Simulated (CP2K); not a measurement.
# HCN (SMILES C#N): revPBE-D3(BJ)/TZV2P-MOLOPT-PBE-GTH (core potential), part 2 of 2

CP2K 2026.2. Earlier steps stand in the parts before.

### 3 The triplet at the same level

Input file calc.inp:

```
&GLOBAL
  PROJECT_NAME calc
  RUN_TYPE ENERGY
  PRINT_LEVEL MEDIUM
&END GLOBAL
&FORCE_EVAL
  METHOD QUICKSTEP
  &DFT
    BASIS_SET_FILE_NAME BASIS_MOLOPT_UZH
    POTENTIAL_FILE_NAME POTENTIAL_UZH
    CHARGE 0
    MULTIPLICITY 3
    UKS T
    &QS
      METHOD GPW
      EPS_DEFAULT 1.0E-10
    &END QS
    &MGRID
      CUTOFF 400
      REL_CUTOFF 50
      NGRIDS 4
    &END MGRID
    &POISSON
      PERIODIC NONE
      POISSON_SOLVER MULTIPOLE
    &END POISSON
    &SCF
      SCF_GUESS ATOMIC
      EPS_SCF 1.0E-06
      MAX_SCF 30
      &OT ON
        MINIMIZER DIIS
        PRECONDITIONER FULL_ALL
      &END OT
      &OUTER_SCF
        EPS_SCF 1.0E-06
        MAX_SCF 8
      &END OUTER_SCF
    &END SCF
    &XC
      &XC_FUNCTIONAL
        &PBE
          PARAMETRIZATION REVPBE
        &END PBE
      &END XC_FUNCTIONAL
      &VDW_POTENTIAL
        POTENTIAL_TYPE PAIR_POTENTIAL
        &PAIR_POTENTIAL
          TYPE DFTD3(BJ)
          PARAMETER_FILE_NAME dftd3.dat
          REFERENCE_FUNCTIONAL revPBE
          R_CUTOFF 15
        &END PAIR_POTENTIAL
      &END VDW_POTENTIAL
    &END XC
    &PRINT
      &MOMENTS
        PERIODIC F
        REFERENCE COM
        MAX_MOMENT 1
      &END MOMENTS
      &MO_CUBES
        NLUMO 1
        NHOMO -1
        WRITE_CUBE F
      &END MO_CUBES
      &HIRSHFELD OFF
      &END HIRSHFELD
    &END PRINT
  &END DFT
  &SUBSYS
    &CELL
      ABC [angstrom] 7.5 9.1 7.5
      PERIODIC NONE
    &END CELL
    &COORD
      C     -0.005600    -0.024400    -0.005600
      N      0.252000     1.061000     0.255200
      H     -0.246400    -1.036600    -0.249500
    &END COORD
    &TOPOLOGY
      &CENTER_COORDINATES
      &END CENTER_COORDINATES
    &END TOPOLOGY
    &KIND C
      BASIS_SET TZV2P-MOLOPT-PBE-GTH-q4
      POTENTIAL GTH-PBE-q4
    &END KIND
    &KIND N
      BASIS_SET TZV2P-MOLOPT-PBE-GTH-q5
      POTENTIAL GTH-PBE-q5
    &END KIND
    &KIND H
      BASIS_SET TZV2P-MOLOPT-PBE-GTH-q1
      POTENTIAL GTH-PBE-q1
    &END KIND
  &END SUBSYS
&END FORCE_EVAL
```

The run is started by

```console
$ OMP_NUM_THREADS=1 cp2k.psmp -i calc.inp > calc.out 2>&1
```

Log:

```text
CP2K| version string:                                       CP2K version 2026.2
 CP2K| Input file name                                                  calc.inp

 GLOBAL| Basis set file name                                    BASIS_MOLOPT_UZH
 GLOBAL| Potential file name                                       POTENTIAL_UZH
 GLOBAL| Coordinate file name                                      __STD_INPUT__
 GLOBAL| Method name                                                        CP2K
 GLOBAL| Project name                                                       calc
 GLOBAL| Run type                                                         ENERGY
 GLOBAL| FFT library                                                       FFTW3
 GLOBAL| Diagonalization library                                       ScaLAPACK
 GLOBAL| Global print level                                               MEDIUM
 GLOBAL| Total number of message passing processes                             1
 GLOBAL| Number of threads for this process                                    1
 GLOBAL| CPU model name                                 Intel(R) Xeon(R) 6975P-C

 CELL| Volume [angstrom^3]:                                           511.875000
 CELL| Vector a [angstrom]:       7.500     0.000     0.000   |a| =     7.500000
 CELL| Vector b [angstrom]:       0.000     9.100     0.000   |b| =     9.100000
 CELL| Vector c [angstrom]:       0.000     0.000     7.500   |c| =     7.500000
 CELL| Angle (b,c), alpha [degree]:                                    90.000000
 CELL| Angle (a,c), beta  [degree]:                                    90.000000
 CELL| Angle (a,b), gamma [degree]:                                    90.000000
 CELL| Numerically orthorhombic:                                             YES
 CELL| Periodicity                                                          NONE

 GENERATE|  Preliminary Number of Bonds generated:                             0
 GENERATE|  Achieved consistency in connectivity generation.

 PW_GRID| Information for grid number                                          1
 PW_GRID| Cutoff [a.u.]                                                     38.4
 PW_GRID| spherical cutoff:                                                   NO
 PW_GRID|   Bounds   1              0      49                Points:          50
 PW_GRID|   Bounds   2              0      49                Points:          50
 PW_GRID|   Bounds   3              0      49                Points:          50
 PW_GRID| Volume element (a.u.^3)  0.2763E-01     Volume (a.u.^3)      3454.3038
 PW_GRID| Grid span                                                    HALFSPACE

 DFT| Spin unrestricted (spin-polarized) Kohn-Sham calculation               UKS
 DFT| Multiplicity                                                             3
 DFT| Number of spin states                                                    2
 DFT| Charge                                                                   0
 DFT| Self-interaction correction (SIC)                                       NO
 DFT| Cutoffs: density                                              1.000000E-10
 DFT|          gradient                                             1.000000E-10
 DFT|          tau                                                  1.000000E-10
 DFT|          cutoff_smoothing_range                               0.000000E+00
 DFT| XC density smoothing                                                  NONE
 DFT| XC derivatives                                                          PW

 FUNCTIONAL| PBE:

 vdW POTENTIAL|                                                   Pair Potential
 vdW POTENTIAL|          DFT-D3 (Version 3.1)
 vdW POTENTIAL|          Potential Form: S. Grimme et al, JCP 132: 154104 (2010)
 vdW POTENTIAL|          BJ Damping: S. Grimme et al, JCC 32: 1456 (2011)
 vdW POTENTIAL|          Cutoff Radius [Bohr]:                             28.35
 vdW POTENTIAL|          s6 Scaling Factor:                               1.0000
 vdW POTENTIAL|          a1 Damping Factor:                               0.5238
 vdW POTENTIAL|          s8 Scaling Factor:                               2.3550
 vdW POTENTIAL|          a2 Damping Factor:                               3.5016
 vdW POTENTIAL|          Cutoff for CN calculation:                   0.1000E-05

 QS| Method:                                                                 GPW
 QS| Density plane wave grid type                        NON-SPHERICAL FULLSPACE
 QS| Number of grid levels:                                                    4
 QS| Density cutoff [a.u.]:                                                200.0
 QS| Multi grid cutoff [a.u.]: 1) grid level                               200.0
 QS|                           2) grid level                                66.7
 QS|                           3) grid level                                22.2
 QS|                           4) grid level                                 7.4
 QS| Grid level progression factor:                                          3.0
 QS| Relative density cutoff [a.u.]:                                        25.0
 QS| Interaction thresholds: eps_pgf_orb:                                1.0E-05
 QS|                         eps_filter_matrix:                          0.0E+00
 QS|                         eps_core_charge:                            1.0E-12
 QS|                         eps_rho_gspace:                             1.0E-10
 QS|                         eps_rho_rspace:                             1.0E-10
 QS|                         eps_gvg_rspace:                             1.0E-05
 QS|                         eps_ppl:                                    1.0E-02
[... 164 lines left out ...]
  Step     Update method      Time    Convergence         Total energy    Change
[... 1 line left out ...]
  Decoupling Energy:                                               0.0000248179
[... 1 line left out ...]
  Decoupling Energy:                                               0.0007893947
[... 1 line left out ...]
  Decoupling Energy:                                              -0.0000018265
[... 1 line left out ...]
  Decoupling Energy:                                               0.0001252677
[... 1 line left out ...]
  Decoupling Energy:                                               0.0000785841
[... 1 line left out ...]
  Decoupling Energy:                                               0.0001094510
[... 1 line left out ...]
  Decoupling Energy:                                               0.0001173761
[... 1 line left out ...]
  Decoupling Energy:                                               0.0001255735
[... 1 line left out ...]
  Decoupling Energy:                                               0.0001285327
[... 1 line left out ...]
  Decoupling Energy:                                               0.0001283776
[... 1 line left out ...]
  Decoupling Energy:                                               0.0001281776
[... 1 line left out ...]
  Decoupling Energy:                                               0.0001282521
[... 1 line left out ...]
  Decoupling Energy:                                               0.0001277788
[... 1 line left out ...]
  Decoupling Energy:                                               0.0001284904
[... 1 line left out ...]
  Decoupling Energy:                                               0.0001283842
[... 1 line left out ...]
  Decoupling Energy:                                               0.0001284951
[... 1 line left out ...]
  Decoupling Energy:                                               0.0001285016
[... 1 line left out ...]
  Decoupling Energy:                                               0.0001285027
[... 1 line left out ...]
  Decoupling Energy:                                               0.0001284863
[... 1 line left out ...]
  Decoupling Energy:                                               0.0001284933
[... 1 line left out ...]
  Decoupling Energy:                                               0.0001285180
[... 1 line left out ...]
  Decoupling Energy:                                               0.0001284963
[... 1 line left out ...]
  Decoupling Energy:                                               0.0001285054
[... 1 line left out ...]
  Decoupling Energy:                                               0.0001284976
    24 OT DIIS     0.15E+00    1.0     0.00000316       -15.9737193973 -5.36E-09
  Decoupling Energy:                                               0.0001284993
    25 OT DIIS     0.15E+00    1.1     0.00000249       -15.9737194007 -3.45E-09
  Decoupling Energy:                                               0.0001285019
    26 OT DIIS     0.15E+00    1.1     0.00000202       -15.9737194028 -2.03E-09
  Decoupling Energy:                                               0.0001285041
    27 OT DIIS     0.15E+00    1.1     0.00000158       -15.9737194042 -1.41E-09
  Decoupling Energy:                                               0.0001285025
    28 OT DIIS     0.15E+00    1.1     0.00000117       -15.9737194052 -1.05E-09
  Decoupling Energy:                                               0.0001285009
    29 OT DIIS     0.15E+00    1.1     0.00000094       -15.9737194057 -4.95E-10

  *** SCF run converged in    29 steps ***

  Electronic density on regular grids:        -10.0000000000        0.0000000000
  Core density on regular grids:                9.9999999994       -0.0000000006
  Total charge density on r-space grids:       -0.0000000006
  Total charge density g-space grids:          -0.0000000006

  Overlap energy of the core charge distribution:               0.00000940508544
  Self energy of the core charge distribution:                -39.58553129857498
  Core Hamiltonian energy:                                     12.15763767033337
  Hartree energy:                                              16.05343371510823
  Exchange-correlation energy:                                 -4.59691965484442
  Dispersion energy:                                           -0.00234924284488

  Total energy:                                               -15.97371940573725

  outer SCF iter =    1 RMS gradient =   0.94E-06 energy =        -15.9737194057
  outer SCF loop converged in   1 iterations or   29 steps

  Integrated spin density:                                          2.0000000000
  Integrated absolute spin density:                                 2.0899141611
  Ideal and single determinant S**2 :                    2.000000       2.006420

 !-----------------------------------------------------------------------------!
                     Mulliken Population Analysis

 #  Atom  Element  Kind  Atomic population (alpha,beta) Net charge  Spin moment
       1     C        1         2.380355     1.289614     0.330031     1.090740
       2     N        2         3.165238     2.230361    -0.395599     0.934877
       3     H        3         0.454407     0.480025     0.065568    -0.025618
 # Total charge and spin        6.000000     4.000000    -0.000000     2.000000

 !-----------------------------------------------------------------------------!

 ELECTRIC/MAGNETIC MOMENTS
  Reference Point [Bohr]              7.30592328      9.52079980      7.30874442
  Charges
    Electronic=    -10.00000000    Core=    10.00000000    Total=    -0.00000000
  Dipoles are based on the traditional operator.
  Dipole moment [Debye]
    X= -0.4822923E+00 Y= -0.2017268E+01 Z= -0.4891316E+00  Total=      2.1310155

  Eigenvalues of the occupied subspace spin            1
 ---------------------------------------------
      -0.91520514     -0.55605371     -0.41324973     -0.36287758
      -0.36078364     -0.09619304
 Fermi Energy [eV] :   -2.617546

  Eigenvalues of the occupied subspace spin            2
 ---------------------------------------------
      -0.85979618     -0.52710642     -0.34326905     -0.33118575
 Fermi Energy [eV] :   -9.012023

  Using OT eigensolver for additional unoccupied orbitals spin            1
  Lowest Eigenvalues of the unoccupied subspace spin            1
 -----------------------------------------------------
 WARNING : did not converge in ot_eigensolver
 number of iterations          299  exceeded maximum
 current gradient / target gradient   4.6504584154717098E-005  /    1.0000000000000001E-005
      -0.04832127

  Using OT eigensolver for additional unoccupied orbitals spin            2
  Lowest Eigenvalues of the unoccupied subspace spin            2
 -----------------------------------------------------
 OT| Eigensolver reached convergence in 195 iterations
      -0.27142931

 HOMO - LUMO gap [eV] :    1.302657
 HOMO - LUMO gap [eV] :    1.626055

 ENERGY| Total FORCE_EVAL ( QS ) energy [hartree]            -15.973719405737249

 MEMORY| Estimated peak process memory [MiB]                                 718

 -------------------------------------------------------------------------------
 ----                             MULTIGRID INFO                            ----
 -------------------------------------------------------------------------------
 count for grid        1:          30880          cutoff [a.u.]          200.00
 count for grid        2:          15759          cutoff [a.u.]           66.67
 count for grid        3:           7821          cutoff [a.u.]           22.22
 count for grid        4:           3767          cutoff [a.u.]            7.41
 total gridlevel count  :          58227

 -------------------------------------------------------------------------------
 -                                                                             -
 -                                T I M I N G                                  -
 -                                                                             -
 -------------------------------------------------------------------------------
 SUBROUTINE                       CALLS  ASD         SELF TIME        TOTAL TIME
                                MAXIMUM       AVERAGE  MAXIMUM  AVERAGE  MAXIMUM
 CP2K                                 1  1.0    0.087    0.087   32.539   32.539
 qs_energies                          1  2.0    0.000    0.000   32.225   32.225
 scf_env_do_scf                       1  3.0    0.000    0.000   30.740   30.740
 scf_env_do_scf_inner_loop           29  4.0    0.002    0.002   29.785   29.785
 qs_ks_update_qs_env                 30  5.0    0.000    0.000   25.806   25.806
 rebuild_ks_matrix                   29  6.0    0.000    0.000   25.803   25.803
 qs_ks_build_kohn_sham_matrix        29  7.0    0.005    0.005   25.803   25.803
 qs_vxc_create                       29  8.0    0.001    0.001   20.751   20.751
 xc_vxc_pw_create                    29  9.0    0.534    0.534   20.750   20.750
 fft_wrap_pw1pw2                    968 10.4    0.007    0.007   17.520   17.520
 fft_wrap_pw1pw2_200                614 11.9    0.337    0.337   17.065   17.065
 xc_rho_set_and_dset_create          29 10.0    0.483    0.483   12.016   12.016
 xc_pw_derive                       348 11.0    0.002    0.002   11.213   11.213
 fft3d_s                            969 12.4   10.972   10.972   10.983   10.983
 xc_pw_divergence                    58 10.0    0.001    0.001    7.842    7.842
 -------------------------------------------------------------------------------

 -------------------------------------------------------------------------------
```

It took 34 s on 1 thread of Intel Xeon 6975P-C (Granite Rapids), shared host; peak memory 0.7 GiB.

### 4 What came out

What follows sums up all 2 parts.

At revPBE-D3(BJ)/TZV2P-MOLOPT-PBE-GTH (core potential):

| quantity | value |
| --- | --- |
| singlet: total energy | -16.21406 Eh |
| singlet: dipole moment | 2.94 D |
| singlet: HOMO energy | -8.97 eV |
| singlet: LUMO energy | -0.82 eV |
| singlet: HOMO–LUMO gap | 8.16 eV |
| singlet: dispersion energy | -6.17 kJ/mol |
| triplet: total energy | -15.97372 Eh |
| triplet: dipole moment | 2.13 D |
| triplet: HOMO energy (highest over α and β) | -2.62 eV |
| triplet: dispersion energy | -6.17 kJ/mol |
| triplet: ⟨S²⟩ | 2.006 |
| vertical energy of the triplet above the singlet | 6.540 eV |

In words: At this shape the triplet lies 6.54 eV (631 kJ/mol) above the singlet. At revPBE-D3(BJ)/TZV2P-MOLOPT-PBE-GTH: Experiment gives 2.98 D for the dipole moment (NIST CCCBDB), so the computed value is 0.04 D (1.3 %) too low.
